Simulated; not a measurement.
In plane-wave PAW LDA, BeO in the wurtzite structure (P6_3mc) relaxes to a = 2.665 Å, c = 4.329 Å. Be has 4 nearest neighbours from 1.63 Å (tetrahedral); O has 4 nearest neighbours from 1.63 Å (tetrahedral). Its formation energy from the elements is -2.94 eV/atom, with no fitted shifts.

The Kohn–Sham gap is 7.94 eV (direct). The valence maximum lies at Γ and the conduction minimum at Γ. The electron mass is 0.58, 0.68, 0.68 mₑ (principal values). The hole mass is 0.39, 3.3, 3.3 mₑ (principal values).

An equation-of-state fit gives a bulk modulus of 2320 kbar. The relaxed-ion elastic constants in GPa are C11 = 464, C12 = 134, C13 = 95.8, C33 = 506, C44 = 145. The elastic constants imply a Debye temperature near 1270 K. Perturbation theory gives ε∞ = 3.08 (xx = yy), 3.14 (zz). Letting the ions move raises it to ε0 = 6.58 (xx = yy), 7.32 (zz). Born charges are Be +1.79, O -1.79 e. The phonon dispersion is stable (no imaginary branch). Without the LO–TO term the highest mode at Γ lies at 895 cm⁻¹.

Measured, for comparison: gap (eV) 11.29 [Γ/Γ; static lattice; as given in Anna Miglio, Véronique Brousseau-Couture, Emile Godbout et al., npj Computational Materials (2020), arXiv:2011.12765] against 7.94; ε∞ 2.95 [temperature not stated; as given in Jiangang He, Cesare Franchini, Journal of Physics Condensed Matter (2017), arXiv:1706.08159] against 3.10; K_Hill (GPa) 224 [temperature not stated; as given in Cormac Toher, Corey Oses, Jose J. Plata et al., Physical Review Materials (2017), arXiv:1611.05714] against 232. The calculation is for a static lattice.

The cell was relaxed with LDA under the symmetry of its start. The references are the lowest solids computed at this level, not always the standard phases (solids in place of the gases).

Potentials: the later of the program's two PAW sets.
